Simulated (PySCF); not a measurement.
# C₂H₃Cl: core binding energies at several levels of theory, part 2 of 4

PySCF 2.14.0. Atoms count from 0. Earlier steps stand in the parts before.

## Step 7: Core holes by ΔSCF: PBE, X2C

The job: settings as JSON, then the geometry in Å.

```
{"job": {"kind": "xps", "xc": "PBE"}, "charge": 0, "multiplicity": 1}
C     -0.203613    -0.253276    -0.367457
C      0.891349    -0.151420     0.379000
Cl     1.840214    -1.505488     0.874287
H     -0.750371     0.651712    -0.641040
H     -0.577445    -1.217353    -0.719281
H      1.283924     0.801940     0.741919
```

Level: delta-SCF UKS PBE, pcX-2 on the ionised atom, pcseg-1 elsewhere, spin-free X2C.

The log of the run:

```text
ground state, core basis on atom 0 (C), 92 functions
  cycle   1  E = -539.13966943  |g| = 3.52e-01
  cycle   2  E = -539.07959995  |g| = 5.73e-01
  cycle   3  E = -539.16321419  |g| = 1.70e-01
  cycle   4  E = -539.17193100  |g| = 2.46e-02
  cycle   5  E = -539.17202573  |g| = 1.50e-02
  cycle   6  E = -539.17209055  |g| = 2.24e-03
  cycle   7  E = -539.17209311  |g| = 4.58e-04
  E(ground) = -539.17223966 Eh
hole in C 1s of atom 0
  cycle   1  E = -527.95007904  |g| = 1.52e+00
  cycle   2  E = -526.49994565  |g| = 2.21e+00
  cycle   3  E = -528.33138920  |g| = 5.38e-01
  cycle   4  E = -528.34841365  |g| = 5.39e-01
  cycle   5  E = -528.50925481  |g| = 1.03e-01
  cycle   6  E = -528.51280701  |g| = 5.14e-02
  cycle   7  E = -528.51426297  |g| = 8.40e-03
  cycle   8  E = -528.51431869  |g| = 1.05e-03
  cycle   9  E = -528.51432039  |g| = 4.34e-04
  E(ion) = -528.51446179 Eh   <S^2> = 0.7689   hole on atom = 1.000   binding energy = 290.013 eV
ground state, core basis on atom 1 (C), 92 functions
  cycle   1  E = -539.17356690  |g| = 7.60e-02
  cycle   2  E = -539.17254558  |g| = 6.83e-02
  cycle   3  E = -539.17259002  |g| = 6.64e-02
  cycle   4  E = -539.17374346  |g| = 9.02e-03
  cycle   5  E = -539.17376714  |g| = 1.01e-03
  cycle   6  E = -539.17376842  |g| = 1.62e-04
  E(ground) = -539.17392337 Eh
hole in C 1s of atom 1
  cycle   1  E = -527.90004031  |g| = 1.52e+00
  cycle   2  E = -526.50268323  |g| = 2.27e+00
  cycle   3  E = -528.32725662  |g| = 5.43e-01
  cycle   4  E = -528.41076650  |g| = 3.12e-01
  cycle   5  E = -528.44776691  |g| = 1.52e-01
  cycle   6  E = -528.46243951  |g| = 2.29e-02
  cycle   7  E = -528.46281179  |g| = 6.56e-03
  cycle   8  E = -528.46284517  |g| = 1.56e-03
  cycle   9  E = -528.46284887  |g| = 8.10e-04
  cycle  10  E = -528.46284995  |g| = 2.25e-04
  E(ion) = -528.46297928 Eh   <S^2> = 0.7769   hole on atom = 1.000   binding energy = 291.460 eV
ground state, core basis on atom 2 (Cl), 103 functions
  cycle   1  E = -539.35895318  |g| = 4.14e-01
  cycle   2  E = -539.35902246  |g| = 5.45e-02
  cycle   3  E = -539.35875191  |g| = 5.31e-02
  cycle   4  E = -539.35918488  |g| = 2.04e-02
  cycle   5  E = -539.35928446  |g| = 5.83e-03
  cycle   6  E = -539.35929223  |g| = 1.81e-03
  cycle   7  E = -539.35929404  |g| = 1.18e-04
  E(ground) = -539.35953086 Eh
hole in Cl 1s of atom 2
  cycle   1  E = -434.30735596  |g| = 5.56e+00
  cycle   2  E = -434.25932220  |g| = 2.52e+00
  cycle   3  E = -434.37785435  |g| = 1.46e+00
  cycle   4  E = -435.37212942  |g| = 5.41e-01
  cycle   5  E = -435.48406564  |g| = 3.71e-01
  cycle   6  E = -435.54910983  |g| = 1.03e-01
  cycle   7  E = -435.55416821  |g| = 2.53e-02
  cycle   8  E = -435.55448703  |g| = 2.32e-03
  cycle   9  E = -435.55449014  |g| = 8.81e-04
  cycle  10  E = -435.55449022  |g| = 7.03e-05
  E(ion) = -435.55476270 Eh   <S^2> = 0.7510   hole on atom = 1.000   binding energy = 2824.672 eV
hole in Cl 2p of atom 2
  cycle   1  E = -531.32469045  |g| = 1.67e+00
  cycle   2  E = -530.93934171  |g| = 1.56e+00
  cycle   3  E = -531.49296285  |g| = 6.87e-01
  cycle   4  E = -531.73148407  |g| = 3.03e-01
  cycle   5  E = -531.77423812  |g| = 1.10e-01
  cycle   6  E = -531.77992819  |g| = 3.31e-02
  cycle   7  E = -531.78048210  |g| = 2.66e-03
  cycle   8  E = -531.78048581  |g| = 1.06e-03
  cycle   9  E = -531.78048602  |g| = 1.66e-04
  E(ion) = -531.78073224 Eh   <S^2> = 0.7517   hole on atom = 1.001   binding energy = 206.230 eV
  2p3/2 = 205.488 eV   2p1/2 = 207.158 eV
```

Run time: 4.3 s. Hardware: 1 thread of Intel Xeon Platinum 8488C, shared host; peak memory 0.38 GiB.

The holes in one table. −ε is the ground-state orbital energy:

| hole | stands for | environment | ΔSCF (eV; 2p as the shell's mean) | −ε (eV) | ⟨S²⟩ | measured (eV) |
| --- | --- | --- | --- | --- | --- | --- |
| C1s on C0 | C0 | terminal =CH2 carbon | 290.01 | 269.5 | 0.769 | 290.93 |
| C1s on C1 | C1 | alkene CH | 291.46 | 270.9 | 0.777 | 292.29 |
| Cl1s on Cl2 | Cl2 | chlorine bonded to C | 2824.67 | 2748.7 | 0.751 | – |
| Cl2p on Cl2 | Cl2 | chlorine bonded to C | 206.04 | 190.4 | 0.752 | – |

Measured: gas; Wang, Chong, Molecules 2025, 30, 2887 (The role of exchange energy in modeling core-electron binding energies of strongly polar bonds).

With the spin-orbit splitting: Cl2 2p3/2 205.49, 2p1/2 207.16 eV. The table gives each 2p level as the mean over the whole 2p shell (two parts 2p3/2, one part 2p1/2), which differs a little from the single hole in the log.

## Step 8: X-ray photoelectron lines: TPSS, X2C

Settings changed since step 7:

```diff
@@ -1,2 +1,2 @@
-{"job": {"kind": "xps", "xc": "PBE"}, "charge": 0, "multiplicity": 1}
+{"job": {"kind": "xps", "xc": "TPSS"}, "charge": 0, "multiplicity": 1}
 C     -0.203613    -0.253276    -0.367457
```

With the program's defaults for keys left out, this is: delta-SCF UKS TPSS, pcX-2 on the ionised atom, pcseg-1 elsewhere, spin-free X2C.

The log of the run:

```text
ground state, core basis on atom 0 (C), 92 functions
  cycle   1  E = -539.47115972  |g| = 3.30e-01
  cycle   2  E = -539.42831015  |g| = 5.04e-01
  cycle   3  E = -539.49257819  |g| = 1.49e-01
  cycle   4  E = -539.49928399  |g| = 2.22e-02
  cycle   5  E = -539.49936359  |g| = 1.30e-02
  cycle   6  E = -539.49941223  |g| = 1.77e-03
  cycle   7  E = -539.49941413  |g| = 3.37e-04
  E(ground) = -539.50014735 Eh
hole in C 1s of atom 0
  cycle   1  E = -528.24315623  |g| = 1.52e+00
  cycle   2  E = -526.97060636  |g| = 2.13e+00
  cycle   3  E = -528.65202235  |g| = 5.04e-01
  cycle   4  E = -528.67299605  |g| = 4.88e-01
  cycle   5  E = -528.80809541  |g| = 9.79e-02
  cycle   6  E = -528.81162009  |g| = 4.34e-02
  cycle   7  E = -528.81269924  |g| = 6.30e-03
  cycle   8  E = -528.81273598  |g| = 1.36e-03
  cycle   9  E = -528.81273894  |g| = 7.43e-04
  cycle  10  E = -528.81273964  |g| = 1.92e-04
  E(ion) = -528.81345164 Eh   <S^2> = 0.7732   hole on atom = 1.000   binding energy = 290.800 eV
ground state, core basis on atom 1 (C), 92 functions
  cycle   1  E = -539.50111374  |g| = 4.33e-01
  cycle   2  E = -539.50031400  |g| = 6.23e-02
  cycle   3  E = -539.49526405  |g| = 1.51e-01
  cycle   4  E = -539.50129031  |g| = 7.49e-03
  cycle   5  E = -539.50130797  |g| = 9.00e-04
  cycle   6  E = -539.50130695  |g| = 2.60e-04
  E(ground) = -539.50204985 Eh
hole in C 1s of atom 1
  cycle   1  E = -528.19565419  |g| = 1.52e+00
  cycle   2  E = -526.93822921  |g| = 2.21e+00
  cycle   3  E = -528.64626085  |g| = 5.06e-01
  cycle   4  E = -528.72356878  |g| = 2.78e-01
  cycle   5  E = -528.75563876  |g| = 1.15e-01
  cycle   6  E = -528.76419045  |g| = 1.93e-02
  cycle   7  E = -528.76447976  |g| = 5.07e-03
  cycle   8  E = -528.76451420  |g| = 2.11e-03
  cycle   9  E = -528.76452748  |g| = 1.09e-03
  cycle  10  E = -528.76452956  |g| = 2.62e-04
  E(ion) = -528.76524239 Eh   <S^2> = 0.7842   hole on atom = 1.000   binding energy = 292.163 eV
ground state, core basis on atom 2 (Cl), 103 functions
  cycle   1  E = -539.68381644  |g| = 2.29e+00
  cycle   2  E = -539.68394921  |g| = 5.02e-02
  cycle   3  E = -539.68376597  |g| = 4.36e-02
  cycle   4  E = -539.68404570  |g| = 1.66e-02
  cycle   5  E = -539.68411095  |g| = 4.38e-03
  cycle   6  E = -539.68411806  |g| = 1.38e-03
  cycle   7  E = -539.68411728  |g| = 1.06e-04
  E(ground) = -539.68431896 Eh
hole in Cl 1s of atom 2
  cycle   1  E = -434.53618336  |g| = 5.54e+00
  cycle   2  E = -434.68501290  |g| = 2.38e+00
  cycle   3  E = -434.88582644  |g| = 1.27e+00
  cycle   4  E = -435.60058226  |g| = 5.36e-01
  cycle   5  E = -435.73286075  |g| = 3.07e-01
  cycle   6  E = -435.77750126  |g| = 8.42e-02
  cycle   7  E = -435.78096818  |g| = 1.92e-02
  cycle   8  E = -435.78114277  |g| = 1.68e-03
  cycle   9  E = -435.78114347  |g| = 6.66e-04
  cycle  10  E = -435.78114479  |g| = 6.05e-05
  E(ion) = -435.78137289 Eh   <S^2> = 0.7510   hole on atom = 1.000   binding energy = 2827.343 eV
hole in Cl 2p of atom 2
  cycle   1  E = -531.65219596  |g| = 1.66e+00
  cycle   2  E = -531.41255551  |g| = 1.44e+00
  cycle   3  E = -531.89083657  |g| = 5.97e-01
  cycle   4  E = -532.06918452  |g| = 2.67e-01
  cycle   5  E = -532.10308510  |g| = 9.64e-02
  cycle   6  E = -532.10751888  |g| = 2.55e-02
  cycle   7  E = -532.10784128  |g| = 2.38e-03
  cycle   8  E = -532.10784412  |g| = 9.66e-04
  cycle   9  E = -532.10784371  |g| = 1.29e-04
  E(ion) = -532.10805715 Eh   <S^2> = 0.7519   hole on atom = 1.001   binding energy = 206.161 eV
  2p3/2 = 205.424 eV   2p1/2 = 207.090 eV
```

Run time: 7 s. Hardware: 1 thread of Intel Xeon Platinum 8488C, shared host; peak memory 0.38 GiB.

Binding energies by hole, beside the orbital energy of the ground state; the difference holds orbital relaxation and, for a density functional, its self-interaction error:

| hole | stands for | environment | ΔSCF (eV; 2p as the shell's mean) | −ε (eV) | ⟨S²⟩ | measured (eV) |
| --- | --- | --- | --- | --- | --- | --- |
| C1s on C0 | C0 | terminal =CH2 carbon | 290.80 | 272.3 | 0.773 | 290.93 |
| C1s on C1 | C1 | alkene CH | 292.16 | 273.6 | 0.784 | 292.29 |
| Cl1s on Cl2 | Cl2 | chlorine bonded to C | 2827.34 | 2757.6 | 0.751 | – |
| Cl2p on Cl2 | Cl2 | chlorine bonded to C | 205.98 | 191.1 | 0.752 | – |

Measured: gas; Wang, Chong, Molecules 2025, 30, 2887 (The role of exchange energy in modeling core-electron binding energies of strongly polar bonds).

With the spin-orbit splitting: Cl2 2p3/2 205.42, 2p1/2 207.09 eV. The table gives each 2p level as the mean over the whole 2p shell (two parts 2p3/2, one part 2p1/2), which differs a little from the single hole in the log.

## Step 9: X-ray photoelectron lines: HF, X2C

Settings changed since step 8:

```diff
@@ -1,2 +1,2 @@
-{"job": {"kind": "xps", "xc": "TPSS"}, "charge": 0, "multiplicity": 1}
+{"job": {"kind": "xps", "xc": "HF"}, "charge": 0, "multiplicity": 1}
 C     -0.203613    -0.253276    -0.367457
```

Method: delta-SCF UKS HF, pcX-2 on the ionised atom, pcseg-1 elsewhere, spin-free X2C.

The log of the run:

```text
ground state, core basis on atom 0 (C), 92 functions
  cycle   1  E = -538.15950464  |g| = 3.74e-01
  cycle   2  E = -538.19769949  |g| = 2.03e-01
  cycle   3  E = -538.20802170  |g| = 4.29e-02
  cycle   4  E = -538.20892519  |g| = 1.25e-02
  cycle   5  E = -538.20898199  |g| = 3.75e-03
  cycle   6  E = -538.20899336  |g| = 1.55e-03
  cycle   7  E = -538.20899494  |g| = 3.12e-04
  E(ground) = -538.20899494 Eh
hole in C 1s of atom 0
  cycle   1  E = -526.95200449  |g| = 1.49e+00
  cycle   2  E = -527.27040856  |g| = 8.55e-01
  cycle   3  E = -527.51425203  |g| = 1.15e-01
  cycle   4  E = -527.52141435  |g| = 3.28e-02
  cycle   5  E = -527.52261540  |g| = 2.07e-02
  cycle   6  E = -527.52371611  |g| = 1.42e-02
  cycle   7  E = -527.52452712  |g| = 1.06e-02
  cycle   8  E = -527.52513612  |g| = 6.99e-03
  cycle   9  E = -527.52556394  |g| = 2.43e-03
  cycle  10  E = -527.52559664  |g| = 8.46e-04
  cycle  11  E = -527.52559889  |g| = 3.31e-04
  E(ion) = -527.52559889 Eh   <S^2> = 0.9005   hole on atom = 1.000   binding energy = 290.710 eV
ground state, core basis on atom 1 (C), 92 functions
  cycle   1  E = -538.21274714  |g| = 3.02e-02
  cycle   2  E = -538.21286131  |g| = 7.81e-03
  cycle   3  E = -538.21287329  |g| = 4.11e-03
  cycle   4  E = -538.21287732  |g| = 3.29e-04
  E(ground) = -538.21287732 Eh
hole in C 1s of atom 1
  cycle   1  E = -526.90229151  |g| = 1.49e+00
  cycle   2  E = -527.14960912  |g| = 9.71e-01
  cycle   3  E = -527.46547267  |g| = 1.44e-01
  cycle   4  E = -527.47630816  |g| = 3.86e-02
  cycle   5  E = -527.47797124  |g| = 2.41e-02
  cycle   6  E = -527.47965470  |g| = 1.84e-02
  cycle   7  E = -527.48139323  |g| = 1.49e-02
  cycle   8  E = -527.48293769  |g| = 1.02e-02
  cycle   9  E = -527.48396584  |g| = 3.51e-03
  cycle  10  E = -527.48399551  |g| = 1.82e-03
  cycle  11  E = -527.48401053  |g| = 7.68e-04
  cycle  12  E = -527.48401167  |g| = 4.53e-04
  E(ion) = -527.48401167 Eh   <S^2> = 1.0312   hole on atom = 1.000   binding energy = 291.947 eV
ground state, core basis on atom 2 (Cl), 103 functions
  cycle   1  E = -538.39317064  |g| = 1.17e-01
  cycle   2  E = -538.39341740  |g| = 1.23e-02
  cycle   3  E = -538.39343487  |g| = 4.25e-03
  cycle   4  E = -538.39343866  |g| = 1.19e-03
  cycle   5  E = -538.39343930  |g| = 4.83e-04
  E(ground) = -538.39343930 Eh
hole in Cl 1s of atom 2
  cycle   1  E = -433.17764086  |g| = 5.42e+00
  cycle   2  E = -434.26507736  |g| = 1.15e+00
  cycle   3  E = -434.38613035  |g| = 1.17e-01
  cycle   4  E = -434.38964668  |g| = 2.40e-02
  cycle   5  E = -434.38992609  |g| = 5.70e-03
  cycle   6  E = -434.38997005  |g| = 3.08e-03
  cycle   7  E = -434.38998010  |g| = 1.06e-03
  cycle   8  E = -434.38998209  |g| = 4.59e-04
  E(ion) = -434.38998209 Eh   <S^2> = 0.7528   hole on atom = 1.000   binding energy = 2830.078 eV
hole in Cl 2p of atom 2
  cycle   1  E = -530.35948917  |g| = 1.63e+00
  cycle   2  E = -530.75227691  |g| = 5.60e-01
  cycle   3  E = -530.80419799  |g| = 3.80e-02
  cycle   4  E = -530.80522303  |g| = 1.91e-02
  cycle   5  E = -530.80548951  |g| = 7.83e-03
  cycle   6  E = -530.80560127  |g| = 4.18e-03
  cycle   7  E = -530.80562811  |g| = 1.81e-03
  cycle   8  E = -530.80563579  |g| = 1.06e-03
  cycle   9  E = -530.80563974  |g| = 8.34e-04
  cycle  10  E = -530.80564299  |g| = 7.82e-04
  cycle  11  E = -530.80564694  |g| = 7.56e-04
  cycle  12  E = -530.80566274  |g| = 6.55e-04
  cycle  13  E = -530.80569945  |g| = 3.81e-04
  cycle  14  E = -530.80570027  |g| = 1.35e-04
  E(ion) = -530.80570027 Eh   <S^2> = 0.7750   hole on atom = 1.001   binding energy = 206.473 eV
  2p3/2 = 205.909 eV   2p1/2 = 207.515 eV
```

Wall time 3.8 s (1 thread of Intel Xeon Platinum 8488C, shared host); peak memory 0.38 GiB.

Binding energies by hole, beside the orbital energy of the ground state; the difference holds orbital relaxation and, for a density functional, its self-interaction error:

| hole | stands for | environment | ΔSCF (eV; 2p as the shell's mean) | −ε (eV) | ⟨S²⟩ | measured (eV) |
| --- | --- | --- | --- | --- | --- | --- |
| C1s on C0 | C0 | terminal =CH2 carbon | 290.71 (doubtful) | 306.3 | 0.901 | 290.93 |
| C1s on C1 | C1 | alkene CH | 291.95 (doubtful) | 307.8 | 1.031 | 292.29 |
| Cl1s on Cl2 | Cl2 | chlorine bonded to C | 2830.08 | 2863.1 | 0.753 | – |
| Cl2p on Cl2 | Cl2 | chlorine bonded to C | 206.44 | 218.6 | 0.775 | – |

Measured: gas; Wang, Chong, Molecules 2025, 30, 2887 (The role of exchange energy in modeling core-electron binding energies of strongly polar bonds).

Doubtful: the ion did not converge, its hole moved, or its ⟨S²⟩ is well above 0.75.

With the spin-orbit splitting: Cl2 2p3/2 205.91, 2p1/2 207.51 eV. The table gives each 2p level as the mean over the whole 2p shell (two parts 2p3/2, one part 2p1/2), which differs a little from the single hole in the log.

## Step 10: Core holes by ΔSCF: CAM-B3LYP, X2C

Settings changed since step 9:

```diff
@@ -1,2 +1,2 @@
-{"job": {"kind": "xps", "xc": "HF"}, "charge": 0, "multiplicity": 1}
+{"job": {"kind": "xps", "xc": "CAM-B3LYP"}, "charge": 0, "multiplicity": 1}
 C     -0.203613    -0.253276    -0.367457
```

With the program's defaults for keys left out, this is: delta-SCF UKS CAM-B3LYP, pcX-2 on the ionised atom, pcseg-1 elsewhere, spin-free X2C.

The log of the run:

```text
ground state, core basis on atom 0 (C), 92 functions
  cycle   1  E = -539.40918564  |g| = 2.85e-01
  cycle   2  E = -539.40946856  |g| = 3.12e-01
  cycle   3  E = -539.43172851  |g| = 3.96e-02
  cycle   4  E = -539.43215387  |g| = 1.27e-02
  cycle   5  E = -539.43220071  |g| = 2.87e-03
  cycle   6  E = -539.43220327  |g| = 1.05e-03
  cycle   7  E = -539.43220297  |g| = 2.72e-04
  E(ground) = -539.43213546 Eh
hole in C 1s of atom 0
  cycle   1  E = -528.17603875  |g| = 1.51e+00
  cycle   2  E = -527.91853657  |g| = 1.52e+00
  cycle   3  E = -528.71157252  |g| = 2.44e-01
  cycle   4  E = -528.73791553  |g| = 6.45e-02
  cycle   5  E = -528.74030737  |g| = 1.83e-02
  cycle   6  E = -528.74049702  |g| = 7.36e-03
  cycle   7  E = -528.74056541  |g| = 3.46e-03
  cycle   8  E = -528.74060565  |g| = 1.73e-03
  cycle   9  E = -528.74061928  |g| = 7.14e-04
  cycle  10  E = -528.74061986  |g| = 2.46e-04
  E(ion) = -528.74055122 Eh   <S^2> = 0.7726   hole on atom = 1.000   binding energy = 290.933 eV
ground state, core basis on atom 1 (C), 92 functions
  cycle   1  E = -539.43353956  |g| = 4.64e-02
  cycle   2  E = -539.43352750  |g| = 1.96e-02
  cycle   3  E = -539.43355715  |g| = 1.58e-02
  cycle   4  E = -539.43361534  |g| = 9.22e-04
  cycle   5  E = -539.43361601  |g| = 1.83e-04
  E(ground) = -539.43356242 Eh
hole in C 1s of atom 1
  cycle   1  E = -528.12535142  |g| = 1.51e+00
  cycle   2  E = -527.71988071  |g| = 1.67e+00
  cycle   3  E = -528.65331102  |g| = 2.92e-01
  cycle   4  E = -528.68685964  |g| = 8.77e-02
  cycle   5  E = -528.69020846  |g| = 1.98e-02
  cycle   6  E = -528.69049598  |g| = 7.59e-03
  cycle   7  E = -528.69060886  |g| = 4.17e-03
  cycle   8  E = -528.69070331  |g| = 2.28e-03
  cycle   9  E = -528.69073460  |g| = 1.09e-03
  cycle  10  E = -528.69073897  |g| = 3.32e-04
  E(ion) = -528.69067760 Eh   <S^2> = 0.7849   hole on atom = 1.000   binding energy = 292.329 eV
ground state, core basis on atom 2 (Cl), 103 functions
  cycle   1  E = -539.61776136  |g| = 2.84e-01
  cycle   2  E = -539.61797927  |g| = 3.98e-02
  cycle   3  E = -539.61802555  |g| = 1.86e-02
  cycle   4  E = -539.61806250  |g| = 3.56e-03
  cycle   5  E = -539.61806404  |g| = 5.71e-04
  cycle   6  E = -539.61806546  |g| = 1.43e-04
  E(ground) = -539.61823348 Eh
hole in Cl 1s of atom 2
  cycle   1  E = -434.47839343  |g| = 5.52e+00
  cycle   2  E = -435.25934097  |g| = 1.93e+00
  cycle   3  E = -435.65277905  |g| = 4.27e-01
  cycle   4  E = -435.70519672  |g| = 1.45e-01
  cycle   5  E = -435.71500319  |g| = 4.21e-02
  cycle   6  E = -435.71577135  |g| = 8.61e-03
  cycle   7  E = -435.71580977  |g| = 1.95e-03
  cycle   8  E = -435.71581276  |g| = 3.69e-04
  E(ion) = -435.71599637 Eh   <S^2> = 0.7512   hole on atom = 1.000   binding energy = 2827.324 eV
hole in Cl 2p of atom 2
  cycle   1  E = -531.56832235  |g| = 1.66e+00
  cycle   2  E = -531.79454694  |g| = 1.02e+00
  cycle   3  E = -532.01240844  |g| = 1.22e-01
  cycle   4  E = -532.01729214  |g| = 7.77e-02
  cycle   5  E = -532.02019918  |g| = 1.57e-02
  cycle   6  E = -532.02031679  |g| = 3.21e-03
  cycle   7  E = -532.02032363  |g| = 9.32e-04
  cycle   8  E = -532.02032456  |g| = 2.78e-04
  E(ion) = -532.02049164 Eh   <S^2> = 0.7525   hole on atom = 1.001   binding energy = 206.745 eV
  2p3/2 = 206.036 eV   2p1/2 = 207.693 eV
```

It took 8.3 s on 1 thread of Intel Xeon Platinum 8488C, shared host; peak memory 0.43 GiB.

Binding energies by hole, beside the orbital energy of the ground state; the difference holds orbital relaxation and, for a density functional, its self-interaction error:

| hole | stands for | environment | ΔSCF (eV; 2p as the shell's mean) | −ε (eV) | ⟨S²⟩ | measured (eV) |
| --- | --- | --- | --- | --- | --- | --- |
| C1s on C0 | C0 | terminal =CH2 carbon | 290.93 | 279.4 | 0.773 | 290.93 |
| C1s on C1 | C1 | alkene CH | 292.33 | 280.8 | 0.785 | 292.29 |
| Cl1s on Cl2 | Cl2 | chlorine bonded to C | 2827.32 | 2774.1 | 0.751 | – |
| Cl2p on Cl2 | Cl2 | chlorine bonded to C | 206.59 | 198.4 | 0.752 | – |

Measured: gas; Wang, Chong, Molecules 2025, 30, 2887 (The role of exchange energy in modeling core-electron binding energies of strongly polar bonds).

With the spin-orbit splitting: Cl2 2p3/2 206.04, 2p1/2 207.69 eV. The table gives each 2p level as the mean over the whole 2p shell (two parts 2p3/2, one part 2p1/2), which differs a little from the single hole in the log.

(Continued in part 3 of 4.)
